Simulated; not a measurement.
## Grey tin (α-Sn): properties by level of theory

Reference values: lattice constant a 6.477 Å (measured, static lattice: zero-point anharmonic expansion removed; as tabulated in Mejia-Rodriguez and Trickey (2018), arXiv:1807.09216); bulk modulus 42.8 GPa (measured, 0 K value with the zero-point phonon effect removed; as tabulated in Mejia-Rodriguez and Trickey (2018), arXiv:1807.09216); cohesive energy 3.16 eV/atom (measured, static lattice: zero-point vibration energy added; as tabulated in Mejia-Rodriguez and Trickey (2018), arXiv:1807.09216); band gap 0 eV (measured, temperature not stated, not corrected to a static lattice; as tabulated in Das et al. (2018), arXiv:1807.05623).

```tsv
level (code)	lattice constant a (Å)	bulk modulus B0 (GPa)	cohesive energy (eV/atom)	band gap (eV)
PBEsol	(withheld)	41.0	(withheld)	0.00
PBE-D4	(withheld)	39.9	(withheld)	0.00
r²SCAN+rVV10	6.532	45.2	3.46	0.00
```

**Question.** Some entries are withheld; supply them.

**Answer.** 
- PBEsol, lattice constant a (Å): 6.539
- PBEsol, cohesive energy (eV/atom): 3.54
- PBE-D4, lattice constant a (Å): 6.563
- PBE-D4, cohesive energy (eV/atom): 3.49

Differences from the reference values (errors of the level alone only where the reference is corrected to a static lattice):

```tsv
level	lattice constant a (%)	bulk modulus (%)
PBEsol	+0.96	-4.2
PBE-D4	+1.33	-6.8
r²SCAN+rVV10	+0.85	+5.6
```

Nearest: lattice constant a, r²SCAN+rVV10; bulk modulus, not ranked (one source).

Computed values are for a static lattice. Levels without +SOC have no spin–orbit coupling; where heavier elements are present it shifts gaps, mostly down, and can invert bands. A gap of zero means that the bands touch or overlap; how far they overlap is not shown.  Band gaps are at the level's own equilibrium cell, but PBEsol's is at the measured cell; all other values are at the level's own equilibrium cell. Cutoffs differ between the levels. The program's density-functional and Hartree–Fock values are scalar-relativistic unless marked +SOC, with PAW data made under PBE.

The program's density-functional and Hartree–Fock values are scalar-relativistic unless marked +SOC, with PAW data made under PBE.

Differences are worked out from the printed values.

Free atoms are spin-polarised, in the lowest state found; at levels without +SOC their spin–orbit coupling is left out.

The computed numbers hold no vibrational or temperature effects.
